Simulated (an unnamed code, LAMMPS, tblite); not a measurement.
Wurtzite ZnS (high-temperature phase), elastic constant C44

Reference value: 28.6 GPa (measured, temperature not stated, not corrected to a static lattice; as tabulated in Grünwald et al. (2012), arXiv:1201.2992).

```json
[
 {"level (code)": "ionic model grunwald2012 (rigid ions, LAMMPS)", "value (GPa)": "32.2", "cell (Å³/atom)": "20.52", "difference (%)": "+12.6"},
 {"level (code)": "GFN2-xTB (tblite)", "value (GPa)": "21.0", "cell (Å³/atom)": "20.99", "difference (%)": "-27"},
 {"level (code)": "PBE (unnamed code)", "value (GPa)": "27.7", "cell (Å³/atom)": "20.18", "difference (%)": "-3.1"},
 {"level (code)": "r²SCAN (unnamed code)", "value (GPa)": "29.6", "cell (Å³/atom)": "19.59", "difference (%)": "+3.5"},
 {"level (code)": "HSE06 (unnamed code)", "value (GPa)": "29.0", "cell (Å³/atom)": "19.98", "difference (%)": "+1.4"}
]
```

Leaving aside ionic model grunwald2012 (such potentials are often fitted to it): The reference's temperature isn't stated, so close values are not ranked against it. Off by more than 25 %, or 35 % on the side where a correction would as a rule narrow the miss (bounds picked here): GFN2-xTB (-27 %).

The reference isn't brought to a static lattice, while the calculations are for one, so the differences are not the levels' errors alone. A static lattice is as a rule stiffer than a warm one, by over a tenth in soft solids.  GFN2-xTB: the method was fitted mainly to molecules. GFN2-xTB: the run uses a supercell at the zone centre in place of a k mesh. Each level is taken at its own relaxed cell. Cutoffs and k meshes differ between the levels. The unnamed code's density-functional and Hartree–Fock values are scalar-relativistic unless marked +SOC, with PAW data made under PBE.

Empirical potentials (ionic model grunwald2012) are fitted to chosen data: where that held the value shown, agreement is built in, and what lay outside the fit can be far off.

Differences are worked out from the printed values.

The unnamed code is an electronic-structure program.
